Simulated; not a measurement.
**C2H5NO: single points with varied inputs**

How do the results and run time of C2H5NO respond when the settings are drawn wide?

The runs use an electronic-structure code, Gaussian basis; the settings change from run to run.

### Step 1. The relaxed structure

The geometry comes from an earlier relaxation with PBE0-D4 in a triple-zeta def2 set; it is a stationary point, not always the lowest conformer.

SMILES `C1NCO1`, 9 atoms, charge 0, spin multiplicity 1.

Atoms are counted from 1 here; the program's logs count them from 0.

Bond lengths: C1–N2 1.464 Å, C1–O4 1.425 Å, C1–H5 1.096 Å, C1–H6 1.099 Å, N2–C3 1.464 Å, N2–H7 1.011 Å, C3–O4 1.425 Å, C3–H8 1.096 Å, C3–H9 1.100 Å. Angles: N2–C1–O4 92.3°, N2–C1–H5 114.4°, N2–C1–H6 115.4°, O4–C1–H5 111.8°, O4–C1–H6 112.6°, H5–C1–H6 109.5°, C1–N2–C3 86.0°, C1–N2–H7 113.2°, C3–N2–H7 113.2°, N2–C3–O4 92.3°, N2–C3–H8 114.4°, N2–C3–H9 115.4°, O4–C3–H8 111.8°, O4–C3–H9 112.6°, H8–C3–H9 109.5°, C1–O4–C3 89.0°.

### Step 2. B2PLYP/aug-cc-pVTZ

Contents of in.yaml:

```yaml
crystal:
  periodic: [false, false, false]
  atoms:
    - {symbol: C, position_ang: [-0.141549, 0.791619, -0.615424]}
    - {symbol: N, position_ang: [0.721392, -0.376635, -0.428274]}
    - {symbol: C, position_ang: [-0.223110, -0.778258, 0.616295]}
    - {symbol: O, position_ang: [-1.106123, 0.297851, 0.310373]}
    - {symbol: H, position_ang: [-0.557912, 0.890453, -1.624452]}
    - {symbol: H, position_ang: [0.291637, 1.752061, -0.301099]}
    - {symbol: H, position_ang: [1.636633, -0.142315, -0.069019]}
    - {symbol: H, position_ang: [-0.695263, -1.753250, 0.449789]}
    - {symbol: H, position_ang: [0.162797, -0.727825, 1.644611]}
basis:
  gaussian: {orbitals: aug-cc-pVTZ}
hamiltonian: {xc: {name: B2PLYP}}
output: {forces: true}
```

Launch:

```bash
dft run in.yaml --threads 2 --pin off --events-out ev --progress --plain --max-ram 4352MiB
```

Log:

```text
Functional definition: B2PLYP
  name "B2PLYP"
  cite "Grimme, J. Chem. Phys. 124, 034108 (2006) doi:10.1063/1.2148954"
  cite "Becke, Phys. Rev. A 38, 3098 (1988) doi:10.1103/PhysRevA.38.3098"
  cite "Lee, Yang & Parr, Phys. Rev. B 37, 785 (1988) doi:10.1103/PhysRevB.37.785"
  parameter a = 0.53
  parameter c = 0.27
  exchange = (1 - a)*b88_x + a*exact_x
  correlation = (1 - c)*lyp_c + c*(mp2_os + mp2_ss)
1720 factors; integrals over basis functions are off by at most 7.0e-4 eV
mean field evaluation 1: about -5677.3029 eV, gradient 4.8e1 eV
mean field evaluation 2: about -5677.3017 eV, gradient 4.8e1 eV
mean field evaluation 4: about -5681.6805 eV, gradient 4.1e0 eV
mean field evaluation 8: about -5681.7091 eV, gradient 4.9e-1 eV
mean field evaluation 16: about -5681.7095 eV, gradient 3.6e-5 eV
mean field -5681.70950823 eV, -208.7989732264 hartree, gradient 8.1e-6 eV, S^2 0.000000; 0 other end points of the search recorded, 0 dependent functions left out
4 core orbitals not correlated: weight in the atoms' cores, before any rotation towards them, 1.000 or more for the frozen orbitals, at most 0.000 for the correlated occupied ones
reference -5681.70967730 eV, -208.7989794395 hartree; 12, 12 occupied and 283, 283 virtual orbitals, 1720 factors
second order -25.91113398 eV of doubles, -0.00000000 eV of singles
the calculation of the forces begins
Total energy: -5688.70568347 eV, -209.0560779244 hartree
Atom 0 at    -0.141549     0.791619    -0.615424 Å, force     0.079002     0.571306    -0.447857 eV/Å
Atom 1 at     0.721392    -0.376635    -0.428274 Å, force     0.370542    -0.122159    -0.131160 eV/Å
Atom 2 at    -0.223110    -0.778258     0.616295 Å, force     0.019494    -0.574097     0.450822 eV/Å
Atom 3 at    -1.106123     0.297851     0.310373 Å, force    -0.465887     0.144207     0.152947 eV/Å
Atom 4 at    -0.557912     0.890453    -1.624452 Å, force     0.054065    -0.017207     0.137401 eV/Å
Atom 5 at     0.291637     1.752061    -0.301099 Å, force    -0.046398    -0.124747    -0.033069 eV/Å
Atom 6 at     1.636633    -0.142315    -0.069019 Å, force    -0.032830    -0.011461    -0.016781 eV/Å
Atom 7 at    -0.695263    -1.753250     0.449789 Å, force     0.061911     0.133820     0.018906 eV/Å
Atom 8 at     0.162797    -0.727825     1.644611 Å, force    -0.039899     0.000338    -0.131210 eV/Å
Dipole moment:     0.337907     0.078901     0.122938 e Å
```

Wall time 63 s (2 threads of Arm Neoverse N1, shared host); peak memory 1.2 GiB.

Largest force 0.730 eV/Å, dipole 1.77 D.

### Step 3. SPW92/cc-pVTZ-DK

Edit in.yaml of step 2 so:

```diff
@@ -13,4 +13,3 @@
 basis:
-  gaussian: {orbitals: aug-cc-pVTZ}
-hamiltonian: {xc: {name: B2PLYP}}
-output: {forces: true}
+  gaussian: {orbitals: cc-pVTZ-DK}
+hamiltonian: {xc: {name: SPW92}}
```

Launched as before.

Log:

```text
Functional definition: SPW92
  name "SPW92"
  cite "Dirac, Proc. Camb. Phil. Soc. 26, 376 (1930) doi:10.1017/S0305004100016108"
  cite "Slater, Phys. Rev. 81, 385 (1951) doi:10.1103/PhysRev.81.385"
  cite "Perdew & Wang, Phys. Rev. B 45, 13244 (1992) doi:10.1103/PhysRevB.45.13244"
  exchange = slater_x
  correlation = pw_c
975 factors; their error is unknown
mean field evaluation 1: about -5640.7001 eV, gradient 6.4e1 eV
mean field evaluation 2: about -5624.3365 eV, gradient 1.1e2 eV
mean field evaluation 4: about -5649.1494 eV, gradient 8.8e0 eV
mean field evaluation 8: about -5649.2824 eV, gradient 1.7e-1 eV
mean field evaluation 16: about -5649.2501 eV, gradient 7.4e-5 eV
mean field -5649.25012577 eV, -207.6061129229 hartree, gradient 6.4e-5 eV, S^2 0.000000; 0 other end points of the search recorded, 0 dependent functions left out
reference -5649.25015876 eV, -207.6061141350 hartree; 16, 16 occupied and 174, 174 virtual orbitals, 975 factors
Total energy: -5649.25015876 eV, -207.6061141350 hartree
Relativity: scalar
```

Wall time 2 s (2 threads of Arm Neoverse N1, shared host).

### Step 4. wPBEh/def2-TZVP

This run has unrestricted orbitals.

Edit in.yaml of step 3 so:

```diff
@@ -13,3 +13,5 @@
 basis:
-  gaussian: {orbitals: cc-pVTZ-DK}
-hamiltonian: {xc: {name: SPW92}}
+  gaussian: {orbitals: def2-TZVP}
+magnetization: {spin_polarized: true, initial_magnetization: 0}
+hamiltonian: {xc: {name: wPBEh}}
+output: {forces: true}
```

The command is unchanged.

Log:

```text
Functional definition: wPBEh
  name "wPBEh"
  cite "Heyd, Scuseria & Ernzerhof, J. Chem. Phys. 118, 8207 (2003) doi:10.1063/1.1564060"
  cite "Krukau, Vydrov, Izmaylov & Scuseria, J. Chem. Phys. 125, 224106 (2006) doi:10.1063/1.2404663"
  cite "Heyd & Scuseria, J. Chem. Phys. 120, 7274 (2004) doi:10.1063/1.1668634"
  cite "Ernzerhof & Perdew, J. Chem. Phys. 109, 3313 (1998) doi:10.1063/1.476928"
  cite "Perdew, Burke & Ernzerhof, Phys. Rev. Lett. 77, 3865 (1996) doi:10.1103/PhysRevLett.77.3865"
  parent pbe
  parameter a = 0.25
  parameter omega = 0.11/bohr
  exchange = wpbe_x - a*pbe_x_sr(omega) + a*exact_x_sr(omega)
  correlation = pbe_c
886 factors; their error is unknown
76 factors; integrals over basis functions are off by at most 2.9e-7 eV
mean field evaluation 1: about -5681.3560 eV, gradient 3.8e1 eV
mean field evaluation 2: about -5675.9587 eV, gradient 5.3e1 eV
mean field evaluation 4: about -5687.1869 eV, gradient 2.8e0 eV
mean field evaluation 8: about -5687.2174 eV, gradient 2.6e-2 eV
mean field evaluation 16: about -5687.2049 eV, gradient 1.6e-5 eV
mean field -5687.20491378 eV, -209.0009256555 hartree, gradient 1.6e-5 eV, S^2 0.000000; 0 other end points of the search recorded, 0 dependent functions left out
the calculation of the forces begins
reference -5687.20494940 eV, -209.0009269644 hartree; 16, 16 occupied and 138, 138 virtual orbitals, 886 factors
Total energy: -5687.20494940 eV, -209.0009269644 hartree
Atom 0 at    -0.141549     0.791619    -0.615424 Å, force     0.004962     0.031857    -0.029848 eV/Å
Atom 1 at     0.721392    -0.376635    -0.428274 Å, force     0.014569     0.008614     0.011943 eV/Å
Atom 2 at    -0.223110    -0.778258     0.616295 Å, force     0.001397    -0.036775     0.024001 eV/Å
Atom 3 at    -1.106123     0.297851     0.310373 Å, force    -0.021687     0.006138     0.006387 eV/Å
Atom 4 at    -0.557912     0.890453    -1.624452 Å, force     0.006119    -0.000029     0.007379 eV/Å
Atom 5 at     0.291637     1.752061    -0.301099 Å, force    -0.000694    -0.007130    -0.005112 eV/Å
Atom 6 at     1.636633    -0.142315    -0.069019 Å, force    -0.010648    -0.006214    -0.008625 eV/Å
Atom 7 at    -0.695263    -1.753250     0.449789 Å, force     0.006472     0.006769     0.002046 eV/Å
Atom 8 at     0.162797    -0.727825     1.644611 Å, force    -0.000491    -0.003230    -0.008172 eV/Å
Dipole moment:     0.339574     0.077757     0.121591 e Å
```

Wall time 8.5 s (2 threads of Arm Neoverse N1, shared host).

Largest force 0.044 eV/Å, dipole 1.77 D, ⟨S²⟩ 0.000.

### Step 5. B3LYP/aug-pcseg-2

This run has charge +1, multiplicity 2, atoms shaken by 0.03 Å, density fitting with cc-pVTZ-jkfit, D3(BJ) with three-body dispersion, the search for lower states set to light.

Contents of in.yaml:

```yaml
crystal:
  periodic: [false, false, false]
  atoms:
    - {symbol: C, position_ang: [-0.129793, 0.753710, -0.615058]}
    - {symbol: N, position_ang: [0.728491, -0.375099, -0.483510]}
    - {symbol: C, position_ang: [-0.211883, -0.759103, 0.608233]}
    - {symbol: O, position_ang: [-1.129071, 0.307149, 0.341171]}
    - {symbol: H, position_ang: [-0.615703, 0.860884, -1.646255]}
    - {symbol: H, position_ang: [0.299562, 1.728516, -0.277309]}
    - {symbol: H, position_ang: [1.637293, -0.138733, -0.034055]}
    - {symbol: H, position_ang: [-0.712588, -1.762660, 0.436964]}
    - {symbol: H, position_ang: [0.175438, -0.722555, 1.685820]}
basis:
  gaussian: {orbitals: aug-pcseg-2, fitting: {mean_field: cc-pVTZ-jkfit}}
total_charge: 1
magnetization: {spin_polarized: true, initial_magnetization: 1}
hamiltonian: {xc: {name: B3LYP}, dispersion: d3bjatm}
scf: {lower_state_search: light}
output: {forces: true}
```

Launched as before.

Log:

```text
Functional definition: B3LYP
  name "B3LYP"
  cite "Stephens, Devlin, Chabalowski & Frisch, J. Phys. Chem. 98, 11623 (1994) doi:10.1021/j100096a001"
  cite "Becke, Phys. Rev. A 38, 3098 (1988) doi:10.1103/PhysRevA.38.3098"
  cite "Lee, Yang & Parr, Phys. Rev. B 37, 785 (1988) doi:10.1103/PhysRevB.37.785"
  cite "Vosko, Wilk & Nusair, Can. J. Phys. 58, 1200 (1980) doi:10.1139/p80-159"
  parameter a0 = 0.2
  parameter ax = 0.72
  parameter ac = 0.81
  exchange = (1 - a0 - ax)*slater_x + ax*b88_x + a0*exact_x
  correlation = (1 - ac)*vwn_rpa_c + ac*lyp_c
466 factors; integrals over basis functions are off by at most 8.0e-1 eV
mean field evaluation 1: about -5671.5448 eV, gradient 5.5e1 eV
mean field evaluation 2: about -5658.4713 eV, gradient 7.9e1 eV
mean field evaluation 4: about -5683.2241 eV, gradient 1.3e1 eV
mean field evaluation 8: about -5683.8281 eV, gradient 2.1e-1 eV
mean field evaluation 16: about -5683.8285 eV, gradient 1.5e-4 eV
mean field -5683.82847306 eV, -208.8768437476 hartree, gradient 2.6e-5 eV, S^2 0.754936; 0 other end points of the search recorded, 0 dependent functions left out
the calculation of the forces begins
reference -5683.82871612 eV, -208.8768526799 hartree; 16, 15 occupied and 283, 284 virtual orbitals, 466 factors
Total energy: -5684.05779324 eV, -208.8852711087 hartree
Atom 0 at    -0.129793     0.753710    -0.615058 Å, force    -1.677796     1.300285    -1.229201 eV/Å
Atom 1 at     0.728491    -0.375099    -0.483510 Å, force    -0.040602     0.558969     3.471292 eV/Å
Atom 2 at    -0.211883    -0.759103     0.608233 Å, force    -0.547974    -1.364156     0.241995 eV/Å
Atom 3 at    -1.129071     0.307149     0.341171 Å, force     1.693574    -0.446244    -0.932168 eV/Å
Atom 4 at    -0.615703     0.860884    -1.646255 Å, force     0.511573     0.124473     1.099459 eV/Å
Atom 5 at     0.299562     1.728516    -0.277309 Å, force    -0.115388    -0.396574    -0.401990 eV/Å
Atom 6 at     1.637293    -0.138733    -0.034055 Å, force    -0.057329    -0.539074    -1.258125 eV/Å
Atom 7 at    -0.712588    -1.762660     0.436964 Å, force     0.393219     0.821272     0.300908 eV/Å
Atom 8 at     0.175438    -0.722555     1.685820 Å, force    -0.159277    -0.058950    -1.292170 eV/Å
Dipole moment:     0.454561     0.021552     0.085169 e Å
```

It took 20 s on 2 threads of Arm Neoverse N1, shared host; peak memory 0.54 GiB.

Largest force 3.516 eV/Å, ⟨S²⟩ 0.755.

### Step 6. wB97X-V/6-31G

Set apart from the defaults: high accuracy.

Contents of in.yaml:

```yaml
crystal:
  periodic: [false, false, false]
  atoms:
    - {symbol: C, position_ang: [-0.141549, 0.791619, -0.615424]}
    - {symbol: N, position_ang: [0.721392, -0.376635, -0.428274]}
    - {symbol: C, position_ang: [-0.223110, -0.778258, 0.616295]}
    - {symbol: O, position_ang: [-1.106123, 0.297851, 0.310373]}
    - {symbol: H, position_ang: [-0.557912, 0.890453, -1.624452]}
    - {symbol: H, position_ang: [0.291637, 1.752061, -0.301099]}
    - {symbol: H, position_ang: [1.636633, -0.142315, -0.069019]}
    - {symbol: H, position_ang: [-0.695263, -1.753250, 0.449789]}
    - {symbol: H, position_ang: [0.162797, -0.727825, 1.644611]}
basis:
  gaussian: {orbitals: 6-31G}
hamiltonian: {xc: {name: wB97X-V}}
accuracy: high
```

Launched as before.

Log:

```text
Functional definition: wB97X-V
  name "wB97X-V"
  cite "Mardirossian & Head-Gordon, Phys. Chem. Chem. Phys. 16, 9904 (2014) doi:10.1039/C3CP54374A"
  cite "Becke, J. Chem. Phys. 107, 8554 (1997) doi:10.1063/1.475007"
  cite "Vydrov & Van Voorhis, J. Chem. Phys. 133, 244103 (2010) doi:10.1063/1.3521275"
  parameter omega = 0.3/bohr
  parameter cx = 0.167
  parameter cx1 = 0.603
  parameter cx2 = 1.194
  parameter css0 = 0.556
  parameter css1 = -0.257
  parameter cos0 = 1.219
  parameter cos1 = -1.850
  parameter b = 6.0
  parameter c = 0.01
  exchange = spin_sum(e_x_unif_sr(omega)*poly(b97_u_x, 1 - cx, cx1, cx2)) + cx*exact_x_sr(omega) + exact_x_lr(omega)
  correlation = spin_sum(e_c_pw_same_spin*poly(b97_u_same, css0, css1))
      + integral(e_c_pw_opposite_spin*poly(b97_u_opposite, cos0, cos1)) + vv10(b, c)
1243 factors; integrals over basis functions are off by at most 3.3e-9 eV
276 factors; integrals over basis functions are off by at most 2.0e-9 eV
mean field evaluation 1: about -5683.8274 eV, gradient 3.7e1 eV
mean field evaluation 2: about -5684.3671 eV, gradient 3.6e1 eV
mean field evaluation 4: about -5686.6165 eV, gradient 1.7e0 eV
mean field evaluation 8: about -5686.6024 eV, gradient 8.8e-2 eV
mean field evaluation 16: about -5686.6024 eV, gradient 8.4e-6 eV
mean field -5686.60238895 eV, -208.9787832764 hartree, gradient 3.8e-8 eV, S^2 0.000000; 0 other end points of the search recorded, 0 dependent functions left out
reference -5686.60238885 eV, -208.9787832726 hartree; 16, 16 occupied and 30, 30 virtual orbitals, 1243 factors
Total energy: -5686.60238885 eV, -208.9787832726 hartree
```

Wall time 29 s (2 threads of Arm Neoverse N1, shared host).

### Step 7. SVWN5/x2c-TZVPPall

Options: atoms shaken by 0.03 Å.

Contents of in.yaml:

```yaml
crystal:
  periodic: [false, false, false]
  atoms:
    - {symbol: C, position_ang: [-0.119406, 0.785641, -0.540024]}
    - {symbol: N, position_ang: [0.749060, -0.385738, -0.430372]}
    - {symbol: C, position_ang: [-0.185250, -0.727116, 0.593325]}
    - {symbol: O, position_ang: [-1.115805, 0.281953, 0.307994]}
    - {symbol: H, position_ang: [-0.543352, 0.844007, -1.580304]}
    - {symbol: H, position_ang: [0.294850, 1.667779, -0.308649]}
    - {symbol: H, position_ang: [1.532203, -0.199260, -0.072483]}
    - {symbol: H, position_ang: [-0.684927, -1.764235, 0.465355]}
    - {symbol: H, position_ang: [0.200597, -0.790485, 1.589731]}
basis:
  gaussian: {orbitals: x2c-TZVPPall}
hamiltonian: {xc: {name: SVWN5}}
output: {forces: true}
```

Launched as before.

Log:

```text
Functional definition: SVWN5
  name "SVWN5"
  cite "Dirac, Proc. Camb. Phil. Soc. 26, 376 (1930) doi:10.1017/S0305004100016108"
  cite "Slater, Phys. Rev. 81, 385 (1951) doi:10.1103/PhysRev.81.385"
  cite "Vosko, Wilk & Nusair, Can. J. Phys. 58, 1200 (1980) doi:10.1139/p80-159"
  exchange = slater_x
  correlation = vwn5_c
961 factors; their error is unknown
mean field evaluation 1: about -5638.5232 eV, gradient 7.0e1 eV
mean field evaluation 2: about -5619.0557 eV, gradient 1.2e2 eV
mean field evaluation 4: about -5648.5091 eV, gradient 8.9e0 eV
mean field evaluation 8: about -5648.6464 eV, gradient 2.0e-1 eV
mean field evaluation 16: about -5648.6183 eV, gradient 6.0e-4 eV
mean field -5648.61828653 eV, -207.5828932590 hartree, gradient 4.1e-5 eV, S^2 0.000000; 0 other end points of the search recorded, 0 dependent functions left out
the calculation of the forces begins
reference -5648.61832125 eV, -207.5828945351 hartree; 16, 16 occupied and 178, 178 virtual orbitals, 961 factors
Total energy: -5648.61832125 eV, -207.5828945351 hartree
Relativity: scalar
Atom 0 at    -0.119406     0.785641    -0.540024 Å, force    -1.825101    -2.972241    -3.883025 eV/Å
Atom 1 at     0.749060    -0.385738    -0.430372 Å, force    -8.127454    -1.196308    -3.222445 eV/Å
Atom 2 at    -0.185250    -0.727116     0.593325 Å, force    -1.847781    -3.802532    -0.142932 eV/Å
Atom 3 at    -1.115805     0.281953     0.307994 Å, force     0.471334     0.291946     0.709790 eV/Å
Atom 4 at    -0.543352     0.844007    -1.580304 Å, force     0.169033     0.322331     0.336732 eV/Å
Atom 5 at     0.294850     1.667779    -0.308649 Å, force     1.735720     3.799876     1.397457 eV/Å
Atom 6 at     1.532203    -0.199260    -0.072483 Å, force     8.454779     2.044978     3.506552 eV/Å
Atom 7 at    -0.684927    -1.764235     0.465355 Å, force     0.397378     0.951105    -0.072789 eV/Å
Atom 8 at     0.200597    -0.790485     1.589731 Å, force     0.572091     0.560845     1.370660 eV/Å
Dipole moment:     0.349320     0.128687     0.142670 e Å
```

Wall time 3 s (2 threads of Arm Neoverse N1, shared host).

Largest force 9.379 eV/Å, dipole 1.91 D.

### Step 8. wB97X/6-31G

Contents of in.yaml:

```yaml
crystal:
  periodic: [false, false, false]
  atoms:
    - {symbol: C, position_ang: [-0.141549, 0.791619, -0.615424]}
    - {symbol: N, position_ang: [0.721392, -0.376635, -0.428274]}
    - {symbol: C, position_ang: [-0.223110, -0.778258, 0.616295]}
    - {symbol: O, position_ang: [-1.106123, 0.297851, 0.310373]}
    - {symbol: H, position_ang: [-0.557912, 0.890453, -1.624452]}
    - {symbol: H, position_ang: [0.291637, 1.752061, -0.301099]}
    - {symbol: H, position_ang: [1.636633, -0.142315, -0.069019]}
    - {symbol: H, position_ang: [-0.695263, -1.753250, 0.449789]}
    - {symbol: H, position_ang: [0.162797, -0.727825, 1.644611]}
basis:
  gaussian: {orbitals: 6-31G}
hamiltonian: {xc: {name: wB97X}}
output: {forces: true}
```

Same command.

Log:

```text
Functional definition: wB97X
  name "wB97X"
  cite "Chai & Head-Gordon, J. Chem. Phys. 128, 084106 (2008) doi:10.1063/1.2834918"
  cite "Becke, J. Chem. Phys. 107, 8554 (1997) doi:10.1063/1.475007"
  parameter omega = 0.3/bohr
  parameter cx = 0.157706
  parameter cx1 = 0.726479
  parameter cx2 = 1.04760
  parameter cx3 = -5.70635
  parameter cx4 = 13.2794
  parameter css1 = -4.33879
  parameter css2 = 18.2308
  parameter css3 = -31.7430
  parameter css4 = 17.2901
  parameter cos1 = 2.37031
  parameter cos2 = -11.3995
  parameter cos3 = 6.58405
  parameter cos4 = -3.78132
  # The coefficients of nought are those of the uniform gas.
  exchange = spin_sum(e_x_unif_sr(omega)*poly(b97_u_x, 1 - cx, cx1, cx2, cx3, cx4)) + cx*exact_x_sr(omega)
      + exact_x_lr(omega)
  correlation = spin_sum(e_c_pw_same_spin*poly(b97_u_same, 1, css1, css2, css3, css4))
      + integral(e_c_pw_opposite_spin*poly(b97_u_opposite, 1, cos1, cos2, cos3, cos4))
621 factors; integrals over basis functions are off by at most 1.8e-4 eV
221 factors; integrals over basis functions are off by at most 4.1e-6 eV
mean field evaluation 1: about -5683.9892 eV, gradient 3.8e1 eV
mean field evaluation 2: about -5684.4681 eV, gradient 3.7e1 eV
mean field evaluation 4: about -5686.9158 eV, gradient 1.7e0 eV
mean field evaluation 8: about -5686.8987 eV, gradient 9.1e-2 eV
mean field evaluation 16: about -5686.8988 eV, gradient 2.3e-5 eV
mean field -5686.89876292 eV, -208.9896748190 hartree, gradient 2.2e-5 eV, S^2 0.000000; 0 other end points of the search recorded, 0 dependent functions left out
the calculation of the forces begins
reference -5686.89874560 eV, -208.9896741823 hartree; 16, 16 occupied and 30, 30 virtual orbitals, 621 factors
Total energy: -5686.89874560 eV, -208.9896741823 hartree
Atom 0 at    -0.141549     0.791619    -0.615424 Å, force     0.330551     1.550598    -1.747169 eV/Å
Atom 1 at     0.721392    -0.376635    -0.428274 Å, force     0.597053     0.121987     0.195013 eV/Å
Atom 2 at    -0.223110    -0.778258     0.616295 Å, force     0.141869    -2.081127     1.102270 eV/Å
Atom 3 at    -1.106123     0.297851     0.310373 Å, force    -1.557846     0.524999     0.565977 eV/Å
Atom 4 at    -0.557912     0.890453    -1.624452 Å, force     0.059559     0.032044     0.124300 eV/Å
Atom 5 at     0.291637     1.752061    -0.301099 Å, force     0.006666    -0.049090    -0.051877 eV/Å
Atom 6 at     1.636633    -0.142315    -0.069019 Å, force     0.351401    -0.169406    -0.192646 eV/Å
Atom 7 at    -0.695263    -1.753250     0.449789 Å, force     0.063565     0.109147     0.063806 eV/Å
Atom 8 at     0.162797    -0.727825     1.644611 Å, force     0.007182    -0.039152    -0.059674 eV/Å
Dipole moment:     0.426019     0.102082     0.158317 e Å
```

Wall time 3.7 s (2 threads of Arm Neoverse N1, shared host).

Largest force 2.359 eV/Å, dipole 2.24 D.

(Part 1 of 2 ends here.)
